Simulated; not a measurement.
**MgNaH (singlet): one geometry, many settings at angle Na1–Mg2–H3 = 87.7°**

Aim: run MgNaH (singlet) at one geometry under a spread of methods and options, and see what each costs and gives.

Method: the settings change from run to run; program: unnamed code, Gaussian basis.

26 further runs of the same task are left out: 14 for a known fault of the program, 9 that didn't finish, 3 set aside as unsound or not needed. Runs told in other sessions of the task aren't counted.

### 1 The geometry

The geometry derives from a PBE0/def2-TZVP stationary point (not a proven minimum). One angle is set to the value named; bond lengths are kept.

3 atoms, charge 0, spin multiplicity 1.

Atoms are counted from 1 here; the program's logs count them from 0.

Bond lengths: Na1–Mg2 3.016 Å, Mg2–H3 1.747 Å. Angles: Na1–Mg2–H3 87.7°.

### 2 CCSD on RHF/cc-pVTZ

in.yaml reads:

```yaml
crystal:
  periodic: [false, false, false]
  atoms:
    - {symbol: Na, position_ang: [1.113550, 0.000000, 1.120244]}
    - {symbol: Mg, position_ang: [-1.061529, 0.000000, -0.969228]}
    - {symbol: H, position_ang: [0.198619, 0.000000, -2.179779]}
basis:
  gaussian: {orbitals: cc-pVTZ, point_charges: [{charge: 0.50, position_ang: [4.784, -0.748, 0.245]}]}
magnetization: {spin_polarized: false}
correlation: {method: ccsd, electrons: outside_noble_gas}
output: {forces: true}
```

The run is started by

```
dft run in.yaml --threads 1 --pin off --events-out ev --progress --plain --max-ram 2393MiB
```

What it wrote (excerpt; [...] marks lines left out):

```text
Functional definition: HF
  name "HF"
  cite "Fock, Z. Phys. 61, 126 (1930) doi:10.1007/BF01340294"
  parent pbe
[...]
465 factors; integrals over basis functions are off by at most 8.1e-4 eV
[...]
mean field -9850.33116810 eV, -361.9929936335 hartree, gradient 1.8e-6 eV, S^2 0.000000; 2 other end points of the search recorded, 0 dependent functions left out; unrestricted orbitals would lower it
determinant -9850.33116810 eV, -361.9929936335 hartree, with singles and doubles -9852.48075768 eV, -362.0719895934 hartree
determinant -9847.59250015 eV, -361.8923494424 hartree, with singles and doubles -9850.09853152 eV, -361.9844443968 hartree
10 core orbitals not correlated: weight in the atoms' cores, before any rotation towards them, 1.000 or more for the frozen orbitals, at most 0.000 for the correlated occupied ones
reference -9850.33116810 eV, -361.9929936335 hartree; 2, 2 occupied and 70, 70 virtual orbitals, 465 factors
second order -1.54681043 eV of doubles, -0.00000000 eV of singles
cycle   1  -2.03386066 eV  change   -6.6e-2 eV  update   3.8e-2
[...]
cycle  15  -2.06050399 eV  change    1.2e-6 eV  update   1.4e-6
[...]
Total energy: -9852.39167209 eV, -362.0687157585 hartree
Atom 0 at     1.113550     0.000000     1.120244 Å, force    -0.003224     0.011867     0.311423 eV/Å
Atom 1 at    -1.061529     0.000000    -0.969228 Å, force     0.273870    -0.026053     0.046761 eV/Å
Atom 2 at     0.198619     0.000000    -2.179779 Å, force    -0.213221     0.014346    -0.348513 eV/Å
Dipole moment:    -0.545962     0.129166     0.257328 e Å
```

Run time: 3.2 s. Hardware: 1 thread of Intel Xeon at 2.60GHz, shared host.

From the report: correlation -2.0605 eV; T1 0.043; largest double amplitude 0.21.

### 3 CCSDT on UHF/6-31G*

in.yaml reads:

```yaml
crystal:
  periodic: [false, false, false]
  atoms:
    - {symbol: Na, position_ang: [1.113550, 0.000000, 1.120244]}
    - {symbol: Mg, position_ang: [-1.061529, 0.000000, -0.969228]}
    - {symbol: H, position_ang: [0.198619, 0.000000, -2.179779]}
basis:
  gaussian: {orbitals: "6-31G*"}
magnetization: {spin_polarized: true, initial_magnetization: 0}
correlation: {method: ccsdt, electrons: outside_noble_gas}
```

Launched as before.

What it wrote (excerpt; [...] marks lines left out):

```text
Functional definition: HF
  name "HF"
  cite "Fock, Z. Phys. 61, 126 (1930) doi:10.1007/BF01340294"
  parent pbe
[...]
622 factors; integrals over basis functions are off by at most 2.4e-7 eV
[...]
mean field -9849.81419872 eV, -361.9739953592 hartree, gradient 2.6e-6 eV, S^2 0.704667; 10 other end points of the search recorded, 0 dependent functions left out
determinant -9849.81419872 eV, -361.9739953592 hartree, with singles and doubles -9850.98954131 eV, -362.0171884025 hartree
determinant -9848.88653141 eV, -361.9399042144 hartree, with singles and doubles -9850.25297029 eV, -361.9901199169 hartree
determinant -9848.07829684 eV, -361.9102021418 hartree, with singles and doubles -9849.37560977 eV, -361.9578775124 hartree
determinant -9849.52472790 eV, -361.9633575027 hartree, with singles and doubles -9851.06951243 eV, -362.0201272872 hartree
10 core orbitals not correlated: weight in the atoms' cores, before any rotation towards them, 1.000 or more for the frozen orbitals, at most 0.000 for the correlated occupied ones
reference -9849.81419872 eV, -361.9739953592 hartree; 2, 2 occupied and 28, 28 virtual orbitals, 622 factors
second order -0.70948595 eV of doubles, -0.00000000 eV of singles
cycle   1  -0.91294971 eV  change   -2.0e-1 eV  update   6.6e-2
[...]
cycle  28  -1.28260458 eV  change    6.3e-8 eV  update   1.1e-7
Total energy: -9851.09680330 eV, -362.0211302080 hartree
```

It took 4.8 s on 1 thread of Intel Xeon at 2.60GHz, shared host.

From the report: ⟨S²⟩ of the determinant 0.705 (pure singlet: 0.00); correlation -1.2826 eV; T1 0.190; largest double amplitude 0.18. The determinant of CCSDT (⟨S²⟩ 0.70) is far from a pure spin state, so its energy mixes those of several spin states; high orders of coupled cluster remove much of that, low ones don't.

### 4 CCSDT on UHF/STO-3G

in.yaml, as its differences from that of step 3:

```diff
@@ -7,4 +7,5 @@
 basis:
-  gaussian: {orbitals: "6-31G*"}
+  gaussian: {orbitals: STO-3G}
 magnetization: {spin_polarized: true, initial_magnetization: 0}
+hamiltonian: {pseudopotentials: {relativity: scalar}}
 correlation: {method: ccsdt, electrons: outside_noble_gas}
```

The command is unchanged.

What it wrote (excerpt; [...] marks lines left out):

```text
Functional definition: HF
  name "HF"
  cite "Fock, Z. Phys. 61, 126 (1930) doi:10.1007/BF01340294"
  parent pbe
[...]
298 factors; integrals over basis functions are off by at most 3.5e-8 eV
[...]
mean field -9732.50208247 eV, -357.6628546039 hartree, gradient 5.6e-6 eV, S^2 0.756092; 7 other end points of the search recorded, 0 dependent functions left out
determinant -9732.50208247 eV, -357.6628546039 hartree, with singles and doubles -9733.23659815 eV, -357.6898475573 hartree
determinant -9730.21059579 eV, -357.5786440217 hartree, with singles and doubles -9731.88167647 eV, -357.6400551040 hartree
determinant -9731.88485161 eV, -357.6401717882 hartree, with singles and doubles -9733.33609392 eV, -357.6935039593 hartree
10 core orbitals not correlated: weight in the atoms' cores, before any rotation towards them, 1.000 or more for the frozen orbitals, at most 0.000 for the correlated occupied ones
reference -9732.50208247 eV, -357.6628546039 hartree; 2, 2 occupied and 7, 7 virtual orbitals, 298 factors
second order -0.38308897 eV of doubles, -0.00000000 eV of singles
cycle   1  -0.51231618 eV  change   -1.3e-1 eV  update   4.5e-2
[...]
cycle  24  -0.88056197 eV  change    1.8e-7 eV  update   1.2e-7
Total energy: -9733.38264444 eV, -357.6952146593 hartree
Relativity: scalar
```

Wall time 0.96 s (1 thread of Intel Xeon at 2.60GHz, shared host).

From the report: ⟨S²⟩ of the determinant 0.756 (pure singlet: 0.00); correlation -0.8806 eV; T1 0.157; largest double amplitude 0.44. The determinant of CCSDT (⟨S²⟩ 0.76) is far from a pure spin state, so its energy mixes those of several spin states; high orders of coupled cluster remove much of that, low ones don't.

### 5 CCSDT(Q)/def2-mTZVP

in.yaml reads:

```yaml
crystal:
  periodic: [false, false, false]
  atoms:
    - {symbol: Na, position_ang: [1.113550, 0.000000, 1.120244]}
    - {symbol: Mg, position_ang: [-1.061529, 0.000000, -0.969228]}
    - {symbol: H, position_ang: [0.198619, 0.000000, -2.179779]}
basis:
  gaussian: {orbitals: def2-mTZVP, point_charges: [{charge: 0.50, position_ang: [5.690, 0.273, 0.810]}]}
magnetization: {spin_polarized: false}
hamiltonian: {xc: {name: B3LYP}}
correlation: {method: ccsdt_q, electrons: valence}
```

Launched as before.

What it wrote (excerpt; [...] marks lines left out):

```text
Functional definition: B3LYP
  name "B3LYP"
  cite "Stephens, Devlin, Chabalowski & Frisch, J. Phys. Chem. 98, 11623 (1994) doi:10.1021/j100096a001"
  cite "Becke, Phys. Rev. A 38, 3098 (1988) doi:10.1103/PhysRevA.38.3098"
  cite "Lee, Yang & Parr, Phys. Rev. B 37, 785 (1988) doi:10.1103/PhysRevB.37.785"
  cite "Vosko, Wilk & Nusair, Can. J. Phys. 58, 1200 (1980) doi:10.1139/p80-159"
[...]
573 factors; integrals over basis functions are off by at most 2.1e-7 eV
[...]
mean field -9876.03348264 eV, -362.9375362711 hartree, gradient 5.1e-7 eV, S^2 0.000000; 0 other end points of the search recorded, 0 dependent functions left out; unrestricted orbitals would lower it
2 core orbitals not correlated: weight in the atoms' cores, before any rotation towards them, 1.000 or more for the frozen orbitals, at most 0.000 for the correlated occupied ones
reference -9849.31023673 eV, -361.9554750974 hartree; 10, 10 occupied and 19, 19 virtual orbitals, 573 factors
second order -5.02112556 eV of doubles, -0.19518082 eV of singles
cycle   1  -5.35247524 eV  change   -1.4e-1 eV  update   8.9e-2
[...]
cycle  17  -5.76315814 eV  change    1.3e-6 eV  update   2.5e-6
perturbative correction 0.00282666 eV, 0.0001038780 hartree
Total energy: -9855.07056820 eV, -362.1671633747 hartree
```

It took 12 s on 1 thread of Intel Xeon at 2.60GHz, shared host; peak memory 0.28 GiB.

From the report: correlation -5.7603 eV; T1 0.021; largest double amplitude 0.31. The orbitals are Kohn-Sham ones, so correlation energy and T1 don't compare with those on Hartree-Fock orbitals.

### 6 CCSDT(Q) on UHF/pcseg-2

in.yaml reads:

```yaml
crystal:
  periodic: [false, false, false]
  atoms:
    - {symbol: Na, position_ang: [1.113550, 0.000000, 1.120244]}
    - {symbol: Mg, position_ang: [-1.061529, 0.000000, -0.969228]}
    - {symbol: H, position_ang: [0.198619, 0.000000, -2.179779]}
basis:
  gaussian: {orbitals: pcseg-2}
magnetization: {spin_polarized: true, initial_magnetization: 0}
correlation: {method: ccsdt_q, electrons: outside_noble_gas}
accuracy: high
```

The command is unchanged.

What it wrote (excerpt; [...] marks lines left out):

```text
Functional definition: HF
  name "HF"
  cite "Fock, Z. Phys. 61, 126 (1930) doi:10.1007/BF01340294"
  parent pbe
[...]
889 factors; integrals over basis functions are off by at most 3.8e-9 eV
[...]
mean field -9850.26830118 eV, -361.9906833167 hartree, gradient 2.4e-8 eV, S^2 0.693820; 10 other end points of the search recorded, 0 dependent functions left out
determinant -9850.26830118 eV, -361.9906833167 hartree, with singles and doubles -9851.76722707 eV, -362.0457678271 hartree
determinant -9849.28704925 eV, -361.9546229733 hartree, with singles and doubles -9850.92290392 eV, -362.0147395238 hartree
determinant -9848.43401747 eV, -361.9232746337 hartree, with singles and doubles -9849.99516695 eV, -361.9806458190 hartree
determinant -9849.99490594 eV, -361.9806362268 hartree, with singles and doubles -9851.85124594 eV, -362.0488554638 hartree
10 core orbitals not correlated: weight in the atoms' cores, before any rotation towards them, 1.000 or more for the frozen orbitals, at most 0.000 for the correlated occupied ones
reference -9850.26830118 eV, -361.9906833167 hartree; 2, 2 occupied and 40, 40 virtual orbitals, 889 factors
second order -0.97722699 eV of doubles, -0.00000000 eV of singles
cycle   1  -1.19727596 eV  change   -2.2e-1 eV  update   6.3e-2
[...]
cycle  39  -1.55924617 eV  change  -2.0e-10 eV  update  1.7e-10
perturbative correction -0.00206166 eV, -0.0000757646 hartree
Total energy: -9851.82960901 eV, -362.0480603213 hartree
```

It took 16 s on 1 thread of Intel Xeon at 2.60GHz, shared host.

From the report: ⟨S²⟩ of the determinant 0.694 (pure singlet: 0.00); correlation -1.5613 eV; T1 0.187; largest double amplitude 0.19. The determinant of CCSDT(Q) (⟨S²⟩ 0.69) is far from a pure spin state, so its energy mixes those of several spin states; high orders of coupled cluster remove much of that, low ones don't.

### 7 All runs side by side

| level | correlated | functions | energy (eV) | time |
| --- | --- | --- | --- | --- |
| CCSD on RHF/cc-pVTZ (beside a point charge) | outside noble gas | 82 | -9852.3917 | 3.2 s |
| CCSDT on UHF/6-31G* | outside noble gas | 40 | -9851.0968 | 4.8 s |
| CCSDT on UHF/STO-3G (relativity set) | outside noble gas | 19 | -9733.3826 | 0.96 s |
| CCSDT(Q)/def2-mTZVP (beside a point charge, on B3LYP orbitals) | valence | 31 | -9855.0706 | 12 s |
| CCSDT(Q) on UHF/pcseg-2 | outside noble gas | 52 | -9851.8296 | 16 s |

### 8 Summary of results

```
quantity                                         value
    runs                                             5
quickest  CCSDT on UHF/STO-3G (relativity set), 0.96 s
 slowest                 CCSDT(Q) on UHF/pcseg-2, 16 s
```

**Reading.** Total energies in different bases, with other cores or another treatment of relativity can't be set against each other. CCSDT(Q) on UHF/pcseg-2 took 16 times as long as CCSDT on UHF/STO-3G (relativity set); the jobs differ in more than the method.
